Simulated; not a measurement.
# SiH₄O (singlet): correlated methods under varied settings at scale of all distances = 1.742

What do other methods and options give for SiH₄O (singlet) at this geometry, and how long do they take?

Computed with an electronic-structure code, Gaussian basis. Level: the settings change from run to run.

25 further runs of the same task are left out: 24 that didn't finish, 1 set aside as unsound or not needed.

## 1. The system

The geometry derives from a PBE0/def2-TZVP stationary point (not a proven minimum). All distances are scaled together.

6 atoms, charge 0, spin multiplicity 1.

Atoms are counted from 1 here; the program's logs count them from 0.

No contacts short enough for the rule that draws bonds.

## 2. BCCD(T) on UHF/cc-pVDZ

Input file in.yaml:

```yaml
crystal:
  periodic: [false, false, false]
  atoms:
    - {symbol: Si, position_ang: [0.000000, -0.043230, 0.975532]}
    - {symbol: O, position_ang: [0.000000, 0.168307, -1.887346]}
    - {symbol: H, position_ang: [2.096608, -1.299975, 1.842623]}
    - {symbol: H, position_ang: [0.000000, 2.378030, 1.863867]}
    - {symbol: H, position_ang: [-2.096608, -1.299975, 1.842623]}
    - {symbol: H, position_ang: [0.000000, -1.245105, -2.773067]}
basis:
  gaussian: {orbitals: cc-pVDZ}
magnetization: {spin_polarized: true, initial_magnetization: 0}
correlation: {method: bccd_t, electrons: outside_noble_gas}
```

Run with:

```
$ dft run in.yaml --threads 1 --pin off --events-out ev --progress --plain --max-ram 2393MiB
```

What it wrote:

```text
Functional definition: HF
  name "HF"
  cite "Fock, Z. Phys. 61, 126 (1930) doi:10.1007/BF01340294"
  parent pbe
  exchange = exact_x
  correlation = 0
492 factors; integrals over basis functions are off by at most 1.1e-3 eV
mean field evaluation 1: about -9934.8737 eV, gradient 3.7e1 eV
mean field evaluation 2: about -9934.8899 eV, gradient 3.7e1 eV
mean field evaluation 4: about -9941.1540 eV, gradient 1.7e1 eV
mean field evaluation 8: about -9943.5168 eV, gradient 7.4e-1 eV
mean field evaluation 16: about -9943.5298 eV, gradient 2.3e-6 eV
mean field evaluation 32: about -9950.3528 eV, gradient 1.9e-1 eV
mean field evaluation 64: about -9949.8918 eV, gradient 4.7e0 eV
mean field evaluation 96: about -9948.7580 eV, gradient 1.1e0 eV
mean field evaluation 128: about -9943.5298 eV, gradient 3.9e-3 eV
mean field evaluation 160: about -9949.6936 eV, gradient 5.8e-1 eV
mean field evaluation 192: about -9950.2804 eV, gradient 1.1e0 eV
mean field evaluation 224: about -9949.6219 eV, gradient 9.9e-1 eV
mean field evaluation 256: about -9941.8794 eV, gradient 1.7e1 eV
mean field evaluation 288: about -9948.3126 eV, gradient 1.2e1 eV
mean field evaluation 320: about -9950.0528 eV, gradient 1.7e-1 eV
mean field evaluation 352: about -9950.1124 eV, gradient 1.5e-3 eV
mean field evaluation 384: about -9950.0893 eV, gradient 2.2e0 eV
mean field evaluation 416: about -9949.6317 eV, gradient 1.6e-3 eV
mean field evaluation 448: about -9949.4285 eV, gradient 1.2e0 eV
mean field evaluation 480: about -9949.9589 eV, gradient 7.3e-1 eV
mean field evaluation 512: about -9949.1321 eV, gradient 2.4e0 eV
mean field evaluation 544: about -9949.1526 eV, gradient 4.1e-1 eV
mean field evaluation 576: about -9949.3914 eV, gradient 2.5e-1 eV
mean field evaluation 608: about -9949.1856 eV, gradient 9.4e-3 eV
mean field evaluation 640: about -9948.4312 eV, gradient 8.1e-1 eV
mean field evaluation 672: about -9948.3897 eV, gradient 2.4e0 eV
mean field evaluation 704: about -9947.8653 eV, gradient 3.4e-2 eV
mean field evaluation 736: about -9947.8597 eV, gradient 4.8e-2 eV
mean field evaluation 768: about -9947.9238 eV, gradient 2.8e-1 eV
mean field evaluation 800: about -9948.0153 eV, gradient 2.9e-1 eV
mean field evaluation 832: about -9948.0651 eV, gradient 2.6e-1 eV
mean field evaluation 864: about -9947.5854 eV, gradient 9.2e0 eV
mean field evaluation 896: about -9948.9458 eV, gradient 1.9e-4 eV
mean field -9950.37769232 eV, -365.6696355845 hartree, gradient 1.7e-6 eV, S^2 3.119783; 28 other end points of the search recorded, 0 dependent functions left out
determinant -9950.37769232 eV, -365.6696355845 hartree, with singles and doubles -9957.09321992 eV, -365.9164266718 hartree
determinant -9950.17644760 eV, -365.6622399773 hartree, with singles and doubles -9956.76511056 eV, -365.9043688755 hartree
determinant -9950.11238677 eV, -365.6598857852 hartree, with singles and doubles -9956.92930655 eV, -365.9104029665 hartree
determinant -9949.99052861 eV, -365.6554075805 hartree, with singles and doubles -9956.80865257 eV, -365.9059690146 hartree
determinant -9949.63166598 eV, -365.6422196221 hartree, with singles and doubles -9956.16365459 eV, -365.8822657760 hartree
determinant -9949.61567356 eV, -365.6416319117 hartree, with singles and doubles -9956.13321476 eV, -365.8811471329 hartree
determinant -9949.58263688 eV, -365.6404178361 hartree, with singles and doubles -9956.90633157 eV, -365.9095586517 hartree
determinant -9949.43243892 eV, -365.6348981630 hartree, with singles and doubles -9956.67413058 eV, -365.9010254228 hartree
determinant -9949.18561526 eV, -365.6258275607 hartree, with singles and doubles -9956.44550085 eV, -365.8926234350 hartree
determinant -9948.89358383 eV, -365.6150956034 hartree, with singles and doubles -9954.76372901 eV, -365.8308194600 hartree
determinant -9948.53412974 eV, -365.6018859094 hartree, with singles and doubles -9954.58457160 eV, -365.8242355467 hartree
determinant -9947.95366031 eV, -365.5805540511 hartree, with singles and doubles -9954.14203905 eV, -365.8079727751 hartree
determinant -9947.92378618 eV, -365.5794561974 hartree, with singles and doubles -9953.46648120 eV, -365.7831464820 hartree
determinant -9947.86567411 eV, -365.5773206179 hartree, with singles and doubles -9954.01022655 eV, -365.8031287554 hartree
determinant -9943.52982854 eV, -365.4179812322 hartree, with singles and doubles -9956.48076171 eV, -365.8939192479 hartree
determinant -9950.37769232 eV, -365.6696355845 hartree, with singles and doubles -9957.30655281 eV, -365.9242665111 hartree
determinant -9950.17644760 eV, -365.6622399773 hartree, with singles and doubles -9957.01599029 eV, -365.9135885354 hartree
determinant -9950.11238677 eV, -365.6598857852 hartree, with singles and doubles -9957.22702986 eV, -365.9213440964 hartree
determinant -9949.99052861 eV, -365.6554075805 hartree, with singles and doubles -9957.16995996 eV, -365.9192468163 hartree
determinant -9949.58263688 eV, -365.6404178361 hartree, with singles and doubles -9957.19118179 eV, -365.9200267040 hartree
determinant -9949.43243892 eV, -365.6348981630 hartree, with singles and doubles -9957.01910440 eV, -365.9137029767 hartree
6 core orbitals not correlated: weight in the atoms' cores, before any rotation towards them, 1.000 or more for the frozen orbitals, at most 0.000 for the correlated occupied ones
reference -9950.37769232 eV, -365.6696355845 hartree; 7, 7 occupied and 39, 39 virtual orbitals, 492 factors
second order -4.78280511 eV of doubles, -0.00000000 eV of singles
cycle   1  -7.19549904 eV  change   -2.7e-1 eV  update   9.6e-2
cycle   2  -7.06227599 eV  change    1.3e-1 eV  update   4.0e-2
cycle   3  -6.93493879 eV  change    1.3e-1 eV  update   2.5e-2
cycle   4  -6.87911998 eV  change    5.6e-2 eV  update   1.3e-2
cycle   5  -6.87011675 eV  change    9.0e-3 eV  update   7.4e-3
cycle   6  -6.87888234 eV  change   -8.8e-3 eV  update   4.7e-3
cycle   7  -6.88682755 eV  change   -7.9e-3 eV  update   3.5e-3
cycle   8  -6.89245023 eV  change   -5.6e-3 eV  update   2.4e-3
cycle   9  -6.89224722 eV  change    2.0e-4 eV  update   1.3e-3
cycle  10  -6.89388624 eV  change   -1.6e-3 eV  update   6.4e-4
cycle  11  -6.89480116 eV  change   -9.1e-4 eV  update   4.3e-4
cycle  12  -6.89484799 eV  change   -4.7e-5 eV  update   3.1e-4
cycle  13  -6.89497015 eV  change   -1.2e-4 eV  update   2.1e-4
cycle  14  -6.89540626 eV  change   -4.4e-4 eV  update   1.4e-4
cycle  15  -6.89559020 eV  change   -1.8e-4 eV  update   1.0e-4
cycle  16  -6.89567529 eV  change   -8.5e-5 eV  update   8.4e-5
cycle  17  -6.89561038 eV  change    6.5e-5 eV  update   6.8e-5
cycle  18  -6.89548285 eV  change    1.3e-4 eV  update   5.7e-5
cycle  19  -6.89540627 eV  change    7.7e-5 eV  update   4.4e-5
cycle  20  -6.89541373 eV  change   -7.5e-6 eV  update   3.2e-5
cycle  21  -6.89545501 eV  change   -4.1e-5 eV  update   2.0e-5
cycle  22  -6.89547780 eV  change   -2.3e-5 eV  update   1.6e-5
cycle  23  -6.89549350 eV  change   -1.6e-5 eV  update   1.3e-5
cycle  24  -6.89549767 eV  change   -4.2e-6 eV  update   1.0e-5
perturbative correction -0.40856243 eV, -0.0150143922 hartree
Total energy: -9957.68175241 eV, -365.9380548421 hartree
```

Run time: 40 s. Hardware: 1 thread of Arm Neoverse V1, shared host.

From the report: ⟨S²⟩ of the determinant 3.120 (pure singlet: 0.00); correlation -7.3041 eV; largest double amplitude 0.15. The determinant is far from a pure spin state, so its energy mixes those of several spin states (harmless only where they are near-degenerate, as at dissociation).

## 3. NEVPT2(8,5)/6-31G*

Edit in.yaml of step 2 so:

```diff
@@ -10,4 +10,4 @@
 basis:
-  gaussian: {orbitals: cc-pVDZ}
-magnetization: {spin_polarized: true, initial_magnetization: 0}
-correlation: {method: bccd_t, electrons: outside_noble_gas}
+  gaussian: {orbitals: "6-31G*", point_charges: [{charge: -1.00, position_ang: [5.475, 0.831, 0.389]}]}
+correlation: {method: sc_nevpt2, electrons: valence, active_space: {window: {electrons: 8, orbitals: 5}}}
+output: {forces: true}
```

Same command.

What it wrote:

```text
Functional definition: HF
  name "HF"
  cite "Fock, Z. Phys. 61, 126 (1930) doi:10.1007/BF01340294"
  parent pbe
  exchange = exact_x
  correlation = 0
422 factors; integrals over basis functions are off by at most 7.1e-4 eV
mean field evaluation 1: about -9933.3492 eV, gradient 5.3e1 eV
mean field evaluation 2: about -9933.3489 eV, gradient 5.3e1 eV
mean field evaluation 4: about -9940.2302 eV, gradient 2.4e1 eV
mean field evaluation 8: about -9942.5555 eV, gradient 8.9e-1 eV
mean field evaluation 16: about -9940.7971 eV, gradient 6.9e0 eV
mean field evaluation 32: about -9940.2452 eV, gradient 6.0e0 eV
mean field -9942.56592532 eV, -365.3825584422 hartree, gradient 3.8e-6 eV, S^2 0.000000; 3 other end points of the search recorded, 0 dependent functions left out; unrestricted orbitals would lower it
reference -9942.56592532 eV, -365.3825584422 hartree; 13, 13 occupied and 29, 29 virtual orbitals, 422 factors
state -9946.15128593 eV, -365.5143180144 hartree
state -9946.15128593 eV, -365.5143180144 hartree; corrected -9953.04593603 eV, -365.7676917322 hartree
WARN: 3 active orbitals are nearly empty or full. The corrections depend on them more than the energy does, and are more stable in an active space without them
the calculation of the forces begins
Total energy: -9953.04593603 eV, -365.7676917322 hartree
Atom 0 at     0.000000    -0.043230     0.975532 Å, force    -1.546035     1.189653     1.007486 eV/Å
Atom 1 at     0.000000     0.168307    -1.887346 Å, force    -0.087256    -3.847045    -2.179214 eV/Å
Atom 2 at     2.096608    -1.299975     1.842623 Å, force     0.028986    -0.026680     0.104280 eV/Å
Atom 3 at     0.000000     2.378030     1.863867 Å, force    -0.272493    -2.491401    -0.757458 eV/Å
Atom 4 at    -2.096608    -1.299975     1.842623 Å, force     1.910722     1.344691    -0.701154 eV/Å
Atom 5 at     0.000000    -1.245105    -2.773067 Å, force     0.011917     3.884686     2.529133 eV/Å
Dipole moment:     0.580368    -0.456905    -0.691843 e Å
```

Wall time 2.2 s (1 thread of Arm Neoverse V1, shared host).

From the report: 25 determinants; active occupations 2.00, 2.00, 2.00, 1.06, 0.94. The report marks this result as in doubt.

## 4. CCSD on RHF/def2-SVPD

Edit in.yaml of step 3 so:

```diff
@@ -10,4 +10,4 @@
 basis:
-  gaussian: {orbitals: "6-31G*", point_charges: [{charge: -1.00, position_ang: [5.475, 0.831, 0.389]}]}
-correlation: {method: sc_nevpt2, electrons: valence, active_space: {window: {electrons: 8, orbitals: 5}}}
-output: {forces: true}
+  gaussian: {orbitals: def2-SVPD}
+magnetization: {spin_polarized: false}
+correlation: {method: ccsd, electrons: outside_noble_gas}
```

Launched as before.

What it wrote:

```text
Functional definition: HF
  name "HF"
  cite "Fock, Z. Phys. 61, 126 (1930) doi:10.1007/BF01340294"
  parent pbe
  exchange = exact_x
  correlation = 0
767 factors; integrals over basis functions are off by at most 5.5e-4 eV
mean field evaluation 1: about -9930.8831 eV, gradient 5.4e1 eV
mean field evaluation 2: about -9930.8834 eV, gradient 5.4e1 eV
mean field evaluation 4: about -9937.4700 eV, gradient 2.3e1 eV
mean field evaluation 8: about -9939.4883 eV, gradient 6.1e-1 eV
mean field evaluation 16: about -9939.4987 eV, gradient 6.8e-6 eV
mean field evaluation 32: about -9938.8577 eV, gradient 4.3e0 eV
mean field evaluation 64: about -9935.4510 eV, gradient 1.8e-1 eV
mean field evaluation 96: about -9931.3529 eV, gradient 1.6e1 eV
mean field evaluation 128: about -9926.8368 eV, gradient 8.0e0 eV
mean field evaluation 160: about -9934.9600 eV, gradient 4.5e0 eV
mean field evaluation 192: about -9937.1910 eV, gradient 1.5e1 eV
mean field evaluation 224: about -9931.6758 eV, gradient 5.1e-1 eV
mean field -9939.49867500 eV, -365.2698390722 hartree, gradient 6.8e-6 eV, S^2 0.000000; 2 other end points of the search recorded, 0 dependent functions left out; unrestricted orbitals would lower it
mean field evaluation 256: about -9945.0178 eV, gradient 4.0e-1 eV
mean field evaluation 288: about -9939.4987 eV, gradient 7.9e-5 eV
mean field evaluation 320: about -9945.8716 eV, gradient 4.7e-1 eV
mean field evaluation 352: about -9945.1306 eV, gradient 3.4e-3 eV
mean field evaluation 384: about -9945.8865 eV, gradient 8.1e-1 eV
mean field evaluation 416: about -9945.8497 eV, gradient 2.4e-2 eV
mean field evaluation 448: about -9945.9033 eV, gradient 1.1e-1 eV
mean field evaluation 480: about -9945.6984 eV, gradient 9.6e-2 eV
mean field evaluation 512: about -9938.3248 eV, gradient 1.5e1 eV
mean field evaluation 544: about -9942.5231 eV, gradient 5.8e0 eV
mean field evaluation 576: about -9939.4974 eV, gradient 1.3e-1 eV
mean field evaluation 608: about -9939.4987 eV, gradient 1.9e-2 eV
mean field evaluation 640: about -9939.4987 eV, gradient 1.6e-2 eV
determinant -9939.49867500 eV, -365.2698390722 hartree, with singles and doubles -9952.91436129 eV, -365.7628564499 hartree
determinant -9935.45168129 eV, -365.1211147963 hartree, with singles and doubles -9947.23425450 eV, -365.5541163754 hartree
unrestricted determinant -9945.92548367 eV, -365.5060199344 hartree, S^2 3.1139
6 core orbitals not correlated: weight in the atoms' cores, before any rotation towards them, 1.000 or more for the frozen orbitals, at most 0.000 for the correlated occupied ones
reference -9939.49867500 eV, -365.2698390722 hartree; 7, 7 occupied and 66, 66 virtual orbitals, 767 factors
second order -12.10406771 eV of doubles, -0.00000000 eV of singles
cycle   1  -13.32237995 eV  change   -1.3e-1 eV  update   4.0e-2
cycle   2  -13.36819100 eV  change   -4.6e-2 eV  update   1.7e-2
cycle   3  -13.37693317 eV  change   -8.7e-3 eV  update   1.3e-2
cycle   4  -13.39466011 eV  change   -1.8e-2 eV  update   7.1e-3
cycle   5  -13.40515644 eV  change   -1.0e-2 eV  update   4.4e-3
cycle   6  -13.41025980 eV  change   -5.1e-3 eV  update   2.4e-3
cycle   7  -13.41163684 eV  change   -1.4e-3 eV  update   9.6e-4
cycle   8  -13.41145490 eV  change    1.8e-4 eV  update   4.4e-4
cycle   9  -13.41112732 eV  change    3.3e-4 eV  update   3.0e-4
cycle  10  -13.41109223 eV  change    3.5e-5 eV  update   1.2e-4
cycle  11  -13.41100353 eV  change    8.9e-5 eV  update   7.6e-5
cycle  12  -13.41099567 eV  change    7.9e-6 eV  update   5.6e-5
cycle  13  -13.41100010 eV  change   -4.4e-6 eV  update   2.6e-5
cycle  14  -13.41102248 eV  change   -2.2e-5 eV  update   2.0e-5
cycle  15  -13.41102943 eV  change   -6.9e-6 eV  update   9.4e-6
WARN: the results are in doubt because among natural orbitals full CI differs from the method by -0.272 eV
Total energy: -9952.90970443 eV, -365.7626853133 hartree
In doubt: among natural orbitals full CI differs from the method by -0.272 eV
```

Wall time 20 s (1 thread of Arm Neoverse V1, shared host).

From the report: correlation -13.4110 eV; T1 0.060; largest double amplitude 0.22. Mind the lines of doubt at the end of the log.

(Part 1 of 2 ends here.)
